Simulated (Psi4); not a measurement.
**C2H4Cl2 (1,1-dichloroethane): TPSSh/cc-pVDZ**

Aim: the vertical ionisation energy of C2H4Cl2 (1,1-dichloroethane) at TPSSh/cc-pVDZ, from 2 runs. 

The results are computed with Psi4 1.11.

1 further run of the same task is left out (set aside as unsound or not needed).

**The experiment to reproduce.**

From NIST CCCBDB, for the gas: dipole moment 2.06 D.

The results are compared with them further down.

**1. The molecule**

C2H4Cl2 has 8 atoms, charge 0, and is taken as a singlet. As SMILES, `CC(Cl)Cl`. The shape is that of a PBE0-D4/def2-TZVP optimisation.

Bond lengths: C1–C2 1.504 Å, C2–Cl3 1.777 Å, C2–Cl4 1.777 Å, C1–H5 1.090 Å, C1–H6 1.091 Å, C1–H7 1.091 Å, C2–H8 1.087 Å. Some angles: C1–C2–Cl3 110.8°, C1–C2–Cl4 110.8°, Cl3–C2–Cl4 110.4°, C1–C2–H8 112.5°, Cl3–C2–H8 106.0°, Cl4–C2–H8 106.0°, C2–C1–H5 110.4°, C2–C1–H6 109.6°, C2–C1–H7 109.6°, H5–C1–H6 109.0°.

**2. The energy at TPSSh/cc-pVDZ**

Contents of job.dat:

```
memory 2200 mb

molecule {
  C      0.213020     0.798120    -0.002120
  C     -0.185930    -0.645420     0.131760
  Cl     1.107800    -1.715690    -0.450970
  Cl    -1.697540    -0.967710    -0.745710
  H      0.389570     1.047800    -1.048450
  H     -0.583060     1.435840     0.385990
  H      1.127130     0.979860     0.565730
  H     -0.370980    -0.932790     1.163760
  symmetry c1
  no_reorient
  no_com
}

set basis cc-pVDZ
set puream true
set e_convergence 1e-09
set d_convergence 1e-08
set scf_type pk
set dft_radial_points 99
set dft_spherical_points 590

result, w = energy('tpssh', return_wfn=True)
```

On the command line:

```console
psi4 job.dat job.out -n 1
```

job.out:

```text
[...]
  Running in c1 symmetry.
[...]
  Nuclear repulsion =  209.822857765772625
[...]
  Multiplicity = 1
[...]
  Nalpha       = 25
  Nbeta        = 25
[...]
    Number of basis functions: 84
[...]
   @RKS iter   1:  -998.86986128535341   -1.16044e-02   7.29526e-03 DIIS/ADIIS
[...]
   @RKS iter  11:  -999.07094710341812   -3.29692e-12   2.72065e-09 DIIS
[...]
    Orbital Energies [Eh]
    ---------------------
    Doubly Occupied:
       1A   -101.386589     2A   -101.386589     3A    -10.245179
       4A    -10.147514     5A     -9.378867     6A     -9.378830
       7A     -7.127882     8A     -7.127882     9A     -7.117012
      10A     -7.117012    11A     -7.116687    12A     -7.116686
      13A     -0.888432    14A     -0.799460    15A     -0.731511
      16A     -0.600162    17A     -0.479142    18A     -0.456232
      19A     -0.427164    20A     -0.382150    21A     -0.380864
      22A     -0.311668    23A     -0.303808    24A     -0.286505
      25A     -0.285432
[...]
  @RKS Final Energy:  -999.07094710341812
   => Energetics <=
    Nuclear Repulsion Energy =            209.8228577657726248
    One-Electron Energy =               -1793.4163663439603624
    Two-Electron Energy =                 646.7601053542770160
    DFT Exchange-Correlation Energy =     -62.2375438795074274
    Empirical Dispersion Energy =           0.0000000000000000
    VV10 Nonlocal Energy =                  0.0000000000000000
    Total Energy =                       -999.0709471034181206
[...]
 Multipole Moments:
 ------------------------------------------------------------------------------------
     Multipole            Electronic (a.u.)      Nuclear  (a.u.)        Total (a.u.)
 ------------------------------------------------------------------------------------
 L = 1.  Multiply by 2.5417464519 to convert [e a0] to [Debye]
 Dipole X            :         17.6906036          -17.5751711            0.1154325
 Dipole Y            :         80.3262748          -79.6914326            0.6348422
 Dipole Z            :         35.4698642          -34.9574578            0.5124064
 Magnitude           :                                                    0.8239597
[...]
```

It took 95 s on 1 thread of AMD EPYC 7R43 (Zen 3), shared host; peak memory 1.3 GiB.

**3. The doublet cation**

Contents of c2h4cl2.py:

```python
import psi4

psi4.set_memory(2200000000)
psi4.set_num_threads(1)
psi4.set_output_file('c2h4cl2.out', False)

geom = psi4.geometry("""
1 2
C
C 1 1.503627
Cl 2 1.777298 1 110.84227
Cl 2 1.777298 1 110.84208 3 -122.91601
H 1 1.090099 2 110.3849 4 -61.4606
H 1 1.091357 5 109.00453 2 -120.45437
H 1 1.091366 5 109.00346 6 -119.09256
H 2 1.087129 1 112.54827 5 179.99766
symmetry c1
""")

psi4.set_options({
    'reference': 'uks',
    'puream': True,
    'e_convergence': 1e-09,
    'd_convergence': 1e-08,
    'scf_type': 'pk',
    'dft_radial_points': 99,
    'dft_spherical_points': 590,
    'maxiter': 100,
})

energy_value, wavefunction = psi4.energy("tpssh/cc-pVDZ", molecule=geom, return_wfn=True)
psi4.oeprop(wavefunction, "MULLIKEN_CHARGES", "DIPOLE", "WIBERG_LOWDIN_INDICES", title="TPSSH")
print(f'total energy {energy_value:.8f} hartree = {energy_value * 27.211386:.5f} eV')
```

On the command line:

```console
python c2h4cl2.py
```

c2h4cl2.out, cut to the lines that bear on the results:

```text
[...]
  Running in c1 symmetry.
[...]
  Nuclear repulsion =  209.822871830091458
[...]
  Multiplicity = 2
[...]
  Nalpha       = 25
  Nbeta        = 24
[...]
    Number of basis functions: 84
[...]
   @UKS iter   1:  -998.47676362368247    3.81493e-01   7.26235e-03 ADIIS/DIIS
[...]
   @UKS iter  21:  -998.67574911516135    6.25278e-11   8.62730e-09 DIIS
[...]
   @S^2 Observed:                7.536016310E-01
[...]
  @UKS Final Energy:  -998.67574911516135
   => Energetics <=
    Nuclear Repulsion Energy =            209.8228718300914579
    One-Electron Energy =               -1780.3905175267982486
    Two-Electron Energy =                 633.8017419412516347
    DFT Exchange-Correlation Energy =     -61.9098453597062885
    Empirical Dispersion Energy =           0.0000000000000000
    VV10 Nonlocal Energy =                  0.0000000000000000
    Total Energy =                       -998.6757491151613522
[...]
 Multipole Moments:
 ------------------------------------------------------------------------------------
     Multipole            Electronic (a.u.)      Nuclear  (a.u.)        Total (a.u.)
 ------------------------------------------------------------------------------------
 L = 1.  Multiply by 2.5417464519 to convert [e a0] to [Debye]
 Dipole X            :         -2.5900767            3.0480507            0.4579740
 Dipole Y            :         -1.4087304            1.6578260            0.2490956
 Dipole Z            :          5.9634080           -6.4488755           -0.4854675
 Magnitude           :                                                    0.7123675
[...]
  Mulliken Charges: (a.u.)
   Center  Symbol    Alpha    Beta     Spin     Total
       1     C     2.99565  2.98078  0.01487  0.02357
       2     C     3.11227  3.15144 -0.03917 -0.26371
       3    CL     8.57423  8.07277  0.50146  0.35300
       4    CL     8.57423  8.07276  0.50147  0.35301
       5     H     0.44481  0.44569 -0.00088  0.10950
       6     H     0.44621  0.43476  0.01145  0.11903
       7     H     0.44620  0.43476  0.01145  0.11904
       8     H     0.40641  0.40705 -0.00064  0.18655
   Total alpha = 25.00000, Total beta = 24.00000, Total charge =  1.00000
[...]
```

Standard output:

```text
total energy -998.67574912 hartree = -27175.35130 eV
```

It took 2.9 min on 1 thread of AMD EPYC 7R43 (Zen 3), shared host; peak memory 1.3 GiB.

**4. Results**

Level: TPSSh/cc-pVDZ.

| quantity | value |
| --- | --- |
| singlet C2H4Cl2: total energy | -999.07095 Eh |
| singlet C2H4Cl2: dipole moment | 2.09 D |
| singlet C2H4Cl2: HOMO energy | -7.77 eV |
| singlet C2H4Cl2: LUMO energy | -0.16 eV |
| singlet C2H4Cl2: HOMO–LUMO gap | 7.61 eV |
| doublet cation: total energy | -998.67575 Eh |
| doublet cation: HOMO energy (highest over α and β) | -14.46 eV |
| doublet cation: LUMO energy (lowest over α and β) | -13.70 eV |
| doublet cation: ⟨S²⟩ | 0.754 |
| vertical ionisation energy (to the doublet cation) | 10.754 eV |

Removing an electron at fixed nuclei costs 10.75 eV (248 kcal/mol). The negative HOMO energy of the first species, 7.77 eV, lies 2.99 eV below that difference. At TPSSh/cc-pVDZ: The measured dipole moment is 2.06 D (NIST CCCBDB); the computed value is 0.03 D (1.7 %) too high. Mulliken charges (doublet cation) run from -0.26 on C2 to +0.35 on Cl4; they depend strongly on the basis.
